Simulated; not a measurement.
Results of dielectric-dependent PBE hybrid (plane waves, PAW) for diamond-structure Ge.

Settings: plane-wave cutoff 460 eV, 8×8×8 k mesh, Fermi–Dirac smearing 0.01 eV, exact-exchange fraction 0.043 (the inverse of the dielectric constant computed on this mesh, which is too high, so the fraction is too small and the gap is lower than the measured dielectric constant would give), scalar-relativistic PAW data made under PBE.

The cell has the measured lattice: a = b = c = 5.658 Å, α = β = γ = 90.00°.

Question: Estimate the band gap and width of the whole s-p valence band that the calculation returns.

Answer: 
band gap: 0.24 eV (on the SCF k mesh) (direct)
width of the whole s-p valence band: 13.03 eV

Measured, for comparison: band gap 0.79 eV (indirect, from Γ to L, unlike the computed direct gap at Γ; measured zero-point renormalisation of 52 meV added back here; inputs from Miglio et al. (2020), arXiv:2011.12765).

Note: cell and atoms aren't relaxed at this level (pressure 3.1 GPa).

Spin–orbit coupling is not included.

The computed numbers hold no vibrational or temperature effects.
